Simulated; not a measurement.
# CHBe (doublet): wave-function methods side by side at angle Be2–C1–H3 = 180.0°, 6-31G

How much of the correlation energy of CHBe (doublet) does each wave-function method recover here?

Computed with an electronic-structure code, Gaussian basis. Level: 6-31G, core rule «outside noble gas», up to 2 orbitals frozen.

The runs, in order: UHF; CCSD(T) on ROHF; CCSD(T) on UHF; BCCD(T) on ROHF; CISD; CCSDT(Q) on ROHF; CCSDT(Q) on UHF; CCSDTQ on ROHF; CCSDTQ on UHF; CASSCF and MRCISD+Q, 3 electrons in 3 orbitals; CASSCF and NEVPT2, 3 electrons in 3 orbitals; Full CI; Full CI in the symmetry of the determinant.

27 further runs of the same task are left out: 15 for a known fault of the program, 12 that didn't finish.

**1. The system**

The geometry derives from a PBE0/def2-TZVP stationary point (not a proven minimum). One angle is set to the value named; bond lengths are kept.

3 atoms, charge 0, spin multiplicity 2.

Atoms are counted from 1 here; the program's logs count them from 0.

Bond lengths: C1–Be2 1.624 Å, C1–H3 1.082 Å. Angles: Be2–C1–H3 180.0°.

Geometry (Å):

```xyz
3
charge 0, multiplicity 2
C     0.0000    0.0000    0.1808
Be    0.0000    0.0000   -1.4434
H     0.0000    0.0000    1.2625
```

In the tables R marks a restricted open-shell determinant and U an unrestricted one; 'pair' is the active space of 3 electrons in 3 orbitals; energies count from the table's Hartree-Fock row.

**2. UHF**

File in.yaml:

```yaml
crystal:
  periodic: [false, false, false]
  atoms:
    - {symbol: C, position_ang: [0.000000, 0.000000, 0.180833]}
    - {symbol: Be, position_ang: [0.000000, 0.000000, -1.443367]}
    - {symbol: H, position_ang: [0.000000, 0.000000, 1.262533]}
basis:
  gaussian: {orbitals: 6-31G}
magnetization: {spin_polarized: true, initial_magnetization: 1}
hamiltonian: {xc: hf}
output: {orbitals: {seedname: orbitals}}
```

On the command line:

```bash
> dft run in.yaml --threads 1 --pin off --events-out ev --progress --plain --max-ram 2393MiB
```

What it wrote:

```text
Functional definition: HF
  name "HF"
  cite "Fock, Z. Phys. 61, 126 (1930) doi:10.1007/BF01340294"
  parent pbe
  exchange = exact_x
  correlation = 0
284 factors; integrals over basis functions are off by at most 2.3e-4 eV
mean field evaluation 1: about -1435.3789 eV, gradient 1.6e1 eV
mean field evaluation 2: about -1435.3795 eV, gradient 1.6e1 eV
mean field evaluation 4: about -1437.8366 eV, gradient 2.2e0 eV
mean field evaluation 8: about -1438.0089 eV, gradient 7.1e-1 eV
mean field evaluation 16: about -1440.5153 eV, gradient 3.0e0 eV
mean field evaluation 32: about -1438.6008 eV, gradient 1.4e0 eV
mean field evaluation 64: about -1438.7008 eV, gradient 5.9e-1 eV
mean field evaluation 96: about -1438.7134 eV, gradient 3.9e-2 eV
mean field -1440.68250090 eV, -52.9441053785 hartree, gradient 4.4e-5 eV, S^2 1.767157; 6 other end points of the search recorded, 0 dependent functions left out
reference -1440.68250090 eV, -52.9441053785 hartree; 6, 5 occupied and 14, 15 virtual orbitals, 284 factors
Total energy: -1440.68250090 eV, -52.9441053785 hartree
```

It took 0.12 s on 1 thread of AMD EPYC 9B45, shared host.

From the report: ⟨S²⟩ of the determinant 1.767 (pure doublet: 0.75). The determinant is far from a pure spin state, so its energy mixes those of several spin states (harmless only where they are near-degenerate, as at dissociation).

**3. CCSD(T) on ROHF**

Edit in.yaml of step 2 so:

```diff
@@ -8,4 +8,3 @@
   gaussian: {orbitals: 6-31G}
-magnetization: {spin_polarized: true, initial_magnetization: 1}
-hamiltonian: {xc: hf}
-output: {orbitals: {seedname: orbitals}}
+magnetization: {spin_polarized: false, initial_magnetization: 1}
+correlation: {method: ccsd_t, electrons: outside_noble_gas}
```

The command is unchanged.

What it wrote (excerpt; [...] marks lines left out):

```text
Functional definition: HF
  name "HF"
  cite "Fock, Z. Phys. 61, 126 (1930) doi:10.1007/BF01340294"
  parent pbe
[...]
284 factors; integrals over basis functions are off by at most 2.3e-4 eV
[...]
mean field -1438.69125320 eV, -52.8709283753 hartree, gradient 3.1e-6 eV, S^2 0.750000; 9 other end points of the search recorded, 0 dependent functions left out
[...]
determinant -1438.69125320 eV, -52.8709283753 hartree, with singles and doubles -1441.18435838 eV, -52.9625483008 hartree
determinant -1437.95013499 eV, -52.8436927834 hartree, with singles and doubles -1441.39144748 eV, -52.9701586847 hartree
determinant -1435.47965207 eV, -52.7529042106 hartree, with singles and doubles -1438.14310956 eV, -52.8507844681 hartree
determinant -1438.69125320 eV, -52.8709283753 hartree, with singles and doubles -1441.21995445 eV, -52.9638564321 hartree
determinant -1437.95013499 eV, -52.8436927834 hartree, with singles and doubles -1441.39820434 eV, -52.9704069948 hartree
[...]
unrestricted determinant -1440.68250090 eV, -52.9441053785 hartree, S^2 1.7672
2 core orbitals not correlated: weight in the atoms' cores, before any rotation towards them, 1.000 or more for the frozen orbitals, at most 0.000 for the correlated occupied ones
reference -1437.95013499 eV, -52.8436927834 hartree; 4, 3 occupied and 14, 15 virtual orbitals, 284 factors
second order -2.88329937 eV of doubles, -0.01681946 eV of singles
cycle   1  -3.44806775 eV  change    1.6e-6 eV  update   4.0e-6
perturbative correction -0.14152267 eV, -0.0052008622 hartree
Total energy: -1441.53972541 eV, -52.9756077981 hartree
```

It took 0.57 s on 1 thread of AMD EPYC 9B45, shared host.

From the report: correlation -3.5896 eV; T1 0.038; largest double amplitude 0.16.

**4. CCSD(T) on UHF**

Edit in.yaml of step 3 so:

```diff
@@ -8,3 +8,3 @@
   gaussian: {orbitals: 6-31G}
-magnetization: {spin_polarized: false, initial_magnetization: 1}
+magnetization: {spin_polarized: true, initial_magnetization: 1}
 correlation: {method: ccsd_t, electrons: outside_noble_gas}
```

Launched as before.

What it wrote (excerpt; [...] marks lines left out):

```text
Functional definition: HF
  name "HF"
  cite "Fock, Z. Phys. 61, 126 (1930) doi:10.1007/BF01340294"
  parent pbe
[...]
284 factors; integrals over basis functions are off by at most 2.3e-4 eV
[...]
mean field -1440.68250090 eV, -52.9441053785 hartree, gradient 9.9e-7 eV, S^2 1.767157; 11 other end points of the search recorded, 0 dependent functions left out
determinant -1440.68250090 eV, -52.9441053785 hartree, with singles and doubles -1442.65230204 eV, -53.0164942352 hartree
determinant -1439.98178971 eV, -52.9183547170 hartree, with singles and doubles -1442.40871548 eV, -53.0075425943 hartree
determinant -1438.71343898 eV, -52.8717436874 hartree, with singles and doubles -1441.18651311 eV, -52.9626274854 hartree
determinant -1438.39262896 eV, -52.8599541368 hartree, with singles and doubles -1441.38292818 eV, -52.9698456060 hartree
determinant -1440.68250090 eV, -52.9441053785 hartree, with singles and doubles -1442.72094876 eV, -53.0190169556 hartree
determinant -1439.98178971 eV, -52.9183547170 hartree, with singles and doubles -1442.55592561 eV, -53.0129524668 hartree
2 core orbitals not correlated: weight in the atoms' cores, before any rotation towards them, 1.000 or more for the frozen orbitals, at most 0.000 for the correlated occupied ones
reference -1440.68250090 eV, -52.9441053785 hartree; 4, 3 occupied and 14, 15 virtual orbitals, 284 factors
second order -1.53452024 eV of doubles, -0.00000000 eV of singles
cycle   1  -2.03844902 eV  change   -1.2e-6 eV  update   1.6e-6
perturbative correction -0.07841329 eV, -0.0028816354 hartree
WARN: the results are in doubt because among natural orbitals full CI differs from the method by +0.261 eV
Total energy: -1442.79936322 eV, -53.0218986337 hartree
In doubt: among natural orbitals full CI differs from the method by +0.261 eV
```

Run time: 0.81 s. Hardware: 1 thread of AMD EPYC 9B45, shared host.

From the report: ⟨S²⟩ of the determinant 1.767 (pure doublet: 0.75); correlation -2.1169 eV; T1 0.020; largest double amplitude 0.16. The determinant is far from a pure spin state, so its energy mixes those of several spin states (harmless only where they are near-degenerate, as at dissociation). Mind the lines of doubt at the end of the log.

**5. BCCD(T) on ROHF**

Edit in.yaml of step 4 so:

```diff
@@ -8,3 +8,3 @@
   gaussian: {orbitals: 6-31G}
-magnetization: {spin_polarized: true, initial_magnetization: 1}
-correlation: {method: ccsd_t, electrons: outside_noble_gas}
+magnetization: {spin_polarized: false, initial_magnetization: 1}
+correlation: {method: bccd_t, electrons: outside_noble_gas}
```

The command is unchanged.

What it wrote (excerpt; [...] marks lines left out):

```text
Functional definition: HF
  name "HF"
  cite "Fock, Z. Phys. 61, 126 (1930) doi:10.1007/BF01340294"
  parent pbe
[...]
284 factors; integrals over basis functions are off by at most 2.3e-4 eV
[...]
mean field -1438.69125320 eV, -52.8709283753 hartree, gradient 3.1e-6 eV, S^2 0.750000; 9 other end points of the search recorded, 0 dependent functions left out
[...]
determinant -1438.69125320 eV, -52.8709283753 hartree, with singles and doubles -1441.18435838 eV, -52.9625483008 hartree
determinant -1437.95013499 eV, -52.8436927834 hartree, with singles and doubles -1441.39144748 eV, -52.9701586847 hartree
determinant -1435.47965207 eV, -52.7529042106 hartree, with singles and doubles -1438.14310956 eV, -52.8507844681 hartree
determinant -1438.69125320 eV, -52.8709283753 hartree, with singles and doubles -1441.21995445 eV, -52.9638564321 hartree
determinant -1437.95013499 eV, -52.8436927834 hartree, with singles and doubles -1441.39820434 eV, -52.9704069948 hartree
[...]
unrestricted determinant -1440.68250090 eV, -52.9441053785 hartree, S^2 1.7672
2 core orbitals not correlated: weight in the atoms' cores, before any rotation towards them, 1.000 or more for the frozen orbitals, at most 0.000 for the correlated occupied ones
reference -1437.95013499 eV, -52.8436927834 hartree; 4, 3 occupied and 14, 15 virtual orbitals, 284 factors
second order -2.88329937 eV of doubles, -0.01681946 eV of singles
cycle   1  -3.41715784 eV  change    3.1e-2 eV  update   2.4e-2
[...]
cycle  13  -3.41905902 eV  change    7.1e-6 eV  update   7.3e-6
perturbative correction -0.16237709 eV, -0.0059672481 hartree
Total energy: -1441.53157110 eV, -52.9753081328 hartree
```

Run time: 0.75 s. Hardware: 1 thread of AMD EPYC 9B45, shared host.

From the report: correlation -3.5814 eV; largest double amplitude 0.16.

**6. CISD**

Edit in.yaml of step 5 so:

```diff
@@ -9,2 +9,2 @@
 magnetization: {spin_polarized: false, initial_magnetization: 1}
-correlation: {method: bccd_t, electrons: outside_noble_gas}
+correlation: {active_space: {ras: {orbitals: [3, 1, 14], electrons: 7, max_holes: 2, max_particles: 2}, fixed_orbitals: true}}
```

Same command.

What it wrote:

```text
Functional definition: HF
  name "HF"
  cite "Fock, Z. Phys. 61, 126 (1930) doi:10.1007/BF01340294"
  parent pbe
  exchange = exact_x
  correlation = 0
284 factors; integrals over basis functions are off by at most 2.3e-4 eV
mean field evaluation 1: about -1435.4537 eV, gradient 2.1e1 eV
mean field evaluation 2: about -1435.4543 eV, gradient 2.1e1 eV
mean field evaluation 4: about -1437.9216 eV, gradient 1.2e1 eV
mean field evaluation 8: about -1438.6908 eV, gradient 2.6e-1 eV
mean field evaluation 16: about -1437.9445 eV, gradient 6.0e-1 eV
mean field evaluation 32: about -1437.9595 eV, gradient 4.2e-3 eV
mean field evaluation 64: about -1437.9698 eV, gradient 1.9e-1 eV
mean field -1438.69125320 eV, -52.8709283753 hartree, gradient 3.1e-6 eV, S^2 0.750000; 8 other end points of the search recorded, 0 dependent functions left out
reference -1438.69125320 eV, -52.8709283753 hartree; 6, 5 occupied and 14, 15 virtual orbitals, 284 factors
state -1441.21067321 eV, -52.9635153529 hartree
Total energy: -1441.21067321 eV, -52.9635153529 hartree
```

Run time: 0.27 s. Hardware: 1 thread of AMD EPYC 9B45, shared host.

From the report: 980 determinants.

**7. CCSDT(Q) on ROHF**

Edit in.yaml of step 6 so:

```diff
@@ -9,2 +9,2 @@
 magnetization: {spin_polarized: false, initial_magnetization: 1}
-correlation: {active_space: {ras: {orbitals: [3, 1, 14], electrons: 7, max_holes: 2, max_particles: 2}, fixed_orbitals: true}}
+correlation: {method: ccsdt_q, electrons: outside_noble_gas}
```

Same command.

What it wrote (excerpt; [...] marks lines left out):

```text
Functional definition: HF
  name "HF"
  cite "Fock, Z. Phys. 61, 126 (1930) doi:10.1007/BF01340294"
  parent pbe
[...]
439 factors; integrals over basis functions are off by at most 1.5e-7 eV
[...]
mean field -1438.69125401 eV, -52.8709284048 hartree, gradient 3.1e-6 eV, S^2 0.750000; 9 other end points of the search recorded, 0 dependent functions left out
[...]
determinant -1438.69125401 eV, -52.8709284048 hartree, with singles and doubles -1441.18437265 eV, -52.9625488249 hartree
determinant -1437.95012984 eV, -52.8436925939 hartree, with singles and doubles -1441.39145192 eV, -52.9701588478 hartree
determinant -1435.47966151 eV, -52.7529045576 hartree, with singles and doubles -1438.14315191 eV, -52.8507860242 hartree
determinant -1438.69125401 eV, -52.8709284048 hartree, with singles and doubles -1441.21997015 eV, -52.9638570089 hartree
determinant -1437.95012984 eV, -52.8436925939 hartree, with singles and doubles -1441.39820914 eV, -52.9704071710 hartree
[...]
unrestricted determinant -1440.68250844 eV, -52.9441056555 hartree, S^2 1.7672
2 core orbitals not correlated: weight in the atoms' cores, before any rotation towards them, 1.000 or more for the frozen orbitals, at most 0.000 for the correlated occupied ones
reference -1437.95012984 eV, -52.8436925939 hartree; 4, 3 occupied and 14, 15 virtual orbitals, 439 factors
second order -2.88332943 eV of doubles, -0.01681938 eV of singles
cycle   1  -3.13156185 eV  change   -2.3e-1 eV  update   9.6e-2
[...]
cycle  25  -3.62242856 eV  change   -2.9e-7 eV  update   5.4e-7
perturbative correction -0.01277964 eV, -0.0004696430 hartree
Total energy: -1441.58533803 eV, -52.9772840310 hartree
```

Wall time 2.1 s (1 thread of AMD EPYC 9B45, shared host).

From the report: correlation -3.6352 eV; T1 0.035; largest double amplitude 0.17.

**8. CCSDT(Q) on UHF**

Edit in.yaml of step 7 so:

```diff
@@ -8,3 +8,3 @@
   gaussian: {orbitals: 6-31G}
-magnetization: {spin_polarized: false, initial_magnetization: 1}
+magnetization: {spin_polarized: true, initial_magnetization: 1}
 correlation: {method: ccsdt_q, electrons: outside_noble_gas}
```

The command is unchanged.

What it wrote (excerpt; [...] marks lines left out):

```text
Functional definition: HF
  name "HF"
  cite "Fock, Z. Phys. 61, 126 (1930) doi:10.1007/BF01340294"
  parent pbe
[...]
439 factors; integrals over basis functions are off by at most 1.5e-7 eV
[...]
mean field -1440.68250844 eV, -52.9441056555 hartree, gradient 9.7e-7 eV, S^2 1.767157; 11 other end points of the search recorded, 0 dependent functions left out
determinant -1440.68250844 eV, -52.9441056555 hartree, with singles and doubles -1442.65232178 eV, -53.0164949604 hartree
determinant -1439.98179707 eV, -52.9183549877 hartree, with singles and doubles -1442.40873296 eV, -53.0075432363 hartree
determinant -1438.71343979 eV, -52.8717437172 hartree, with singles and doubles -1441.18652657 eV, -52.9626279800 hartree
determinant -1438.39263102 eV, -52.8599542125 hartree, with singles and doubles -1441.38293010 eV, -52.9698456767 hartree
determinant -1440.68250844 eV, -52.9441056555 hartree, with singles and doubles -1442.72096809 eV, -53.0190176660 hartree
determinant -1439.98179707 eV, -52.9183549877 hartree, with singles and doubles -1442.55594380 eV, -53.0129531352 hartree
2 core orbitals not correlated: weight in the atoms' cores, before any rotation towards them, 1.000 or more for the frozen orbitals, at most 0.000 for the correlated occupied ones
reference -1440.68250844 eV, -52.9441056555 hartree; 4, 3 occupied and 14, 15 virtual orbitals, 439 factors
second order -1.53454095 eV of doubles, -0.00000000 eV of singles
cycle   1  -1.81862822 eV  change   -2.8e-1 eV  update   4.9e-2
[...]
perturbative correction -0.01949190 eV, -0.0007163142 hartree
the amplitudes ended above the screening CCSD energy; trying again from the screening CCSD amplitudes
[...]
cycle  26  -2.31443516 eV  change    6.0e-7 eV  update   3.8e-7
WARN: the amplitudes ended 0.161 eV above the screening CCSD of this reference; a lower solution may exist
Total energy: -1442.57940182 eV, -53.0138152015 hartree
```

Wall time 2.9 s (1 thread of AMD EPYC 9B45, shared host).

From the report: ⟨S²⟩ of the determinant 1.767 (pure doublet: 0.75); correlation -1.8969 eV; T1 0.009; largest double amplitude 0.38. The determinant is far from a pure spin state, so its energy mixes those of several spin states (harmless only where they are near-degenerate, as at dissociation). The report marks this result as in doubt.

**9. CCSDTQ on ROHF**

Edit in.yaml of step 8 so:

```diff
@@ -8,3 +8,3 @@
   gaussian: {orbitals: 6-31G}
-magnetization: {spin_polarized: true, initial_magnetization: 1}
-correlation: {method: ccsdt_q, electrons: outside_noble_gas}
+magnetization: {spin_polarized: false, initial_magnetization: 1}
+correlation: {method: ccsdtq, electrons: outside_noble_gas}
```

Launched as before.

What it wrote (excerpt; [...] marks lines left out):

```text
Functional definition: HF
  name "HF"
  cite "Fock, Z. Phys. 61, 126 (1930) doi:10.1007/BF01340294"
  parent pbe
[...]
439 factors; integrals over basis functions are off by at most 1.5e-7 eV
[...]
mean field -1438.69125401 eV, -52.8709284048 hartree, gradient 3.1e-6 eV, S^2 0.750000; 9 other end points of the search recorded, 0 dependent functions left out
[...]
determinant -1438.69125401 eV, -52.8709284048 hartree, with singles and doubles -1441.18437265 eV, -52.9625488249 hartree
determinant -1437.95012984 eV, -52.8436925939 hartree, with singles and doubles -1441.39145192 eV, -52.9701588478 hartree
determinant -1435.47966151 eV, -52.7529045576 hartree, with singles and doubles -1438.14315191 eV, -52.8507860242 hartree
determinant -1438.69125401 eV, -52.8709284048 hartree, with singles and doubles -1441.21997015 eV, -52.9638570089 hartree
determinant -1437.95012984 eV, -52.8436925939 hartree, with singles and doubles -1441.39820914 eV, -52.9704071710 hartree
[...]
unrestricted determinant -1440.68250844 eV, -52.9441056555 hartree, S^2 1.7672
2 core orbitals not correlated: weight in the atoms' cores, before any rotation towards them, 1.000 or more for the frozen orbitals, at most 0.000 for the correlated occupied ones
reference -1437.95012984 eV, -52.8436925939 hartree; 4, 3 occupied and 14, 15 virtual orbitals, 439 factors
second order -2.88332943 eV of doubles, -0.01681938 eV of singles
cycle   1  -3.13156185 eV  change   -2.3e-1 eV  update   9.6e-2
[...]
cycle  27  -3.63364416 eV  change   -2.5e-7 eV  update   2.4e-7
Total energy: -1441.58377400 eV, -52.9772265537 hartree
```

Run time: 13 s. Hardware: 1 thread of AMD EPYC 9B45, shared host.

From the report: correlation -3.6336 eV; T1 0.035; largest double amplitude 0.17.

**10. CCSDTQ on UHF**

Edit in.yaml of step 9 so:

```diff
@@ -8,3 +8,3 @@
   gaussian: {orbitals: 6-31G}
-magnetization: {spin_polarized: false, initial_magnetization: 1}
+magnetization: {spin_polarized: true, initial_magnetization: 1}
 correlation: {method: ccsdtq, electrons: outside_noble_gas}
```

Launched as before.

What it wrote (excerpt; [...] marks lines left out):

```text
Functional definition: HF
  name "HF"
  cite "Fock, Z. Phys. 61, 126 (1930) doi:10.1007/BF01340294"
  parent pbe
[...]
439 factors; integrals over basis functions are off by at most 1.5e-7 eV
[...]
mean field -1440.68250844 eV, -52.9441056555 hartree, gradient 9.7e-7 eV, S^2 1.767157; 11 other end points of the search recorded, 0 dependent functions left out
determinant -1440.68250844 eV, -52.9441056555 hartree, with singles and doubles -1442.65232178 eV, -53.0164949604 hartree
determinant -1439.98179707 eV, -52.9183549877 hartree, with singles and doubles -1442.40873296 eV, -53.0075432363 hartree
determinant -1438.71343979 eV, -52.8717437172 hartree, with singles and doubles -1441.18652657 eV, -52.9626279800 hartree
determinant -1438.39263102 eV, -52.8599542125 hartree, with singles and doubles -1441.38293010 eV, -52.9698456767 hartree
determinant -1440.68250844 eV, -52.9441056555 hartree, with singles and doubles -1442.72096809 eV, -53.0190176660 hartree
determinant -1439.98179707 eV, -52.9183549877 hartree, with singles and doubles -1442.55594380 eV, -53.0129531352 hartree
2 core orbitals not correlated: weight in the atoms' cores, before any rotation towards them, 1.000 or more for the frozen orbitals, at most 0.000 for the correlated occupied ones
reference -1440.68250844 eV, -52.9441056555 hartree; 4, 3 occupied and 14, 15 virtual orbitals, 439 factors
second order -1.53454095 eV of doubles, -0.00000000 eV of singles
cycle   1  -1.81862822 eV  change   -2.8e-1 eV  update   4.9e-2
[...]
the amplitudes ended above the screening CCSD energy; trying again from the screening CCSD amplitudes
[...]
cycle  31  -1.89669107 eV  change    5.8e-7 eV  update   2.2e-7
WARN: the amplitudes ended 0.142 eV above the screening CCSD of this reference; another start, from that CCSD's amplitudes, converged but did not end clearly lower
Total energy: -1442.57919967 eV, -53.0138077724 hartree
```

Run time: 22 s. Hardware: 1 thread of AMD EPYC 9B45, shared host.

From the report: ⟨S²⟩ of the determinant 1.767 (pure doublet: 0.75); correlation -1.8967 eV; T1 0.009; largest double amplitude 0.35. The determinant is far from a pure spin state, so its energy mixes those of several spin states (harmless only where they are near-degenerate, as at dissociation). The report marks this result as in doubt.

(Continued in part 2 of 2.)
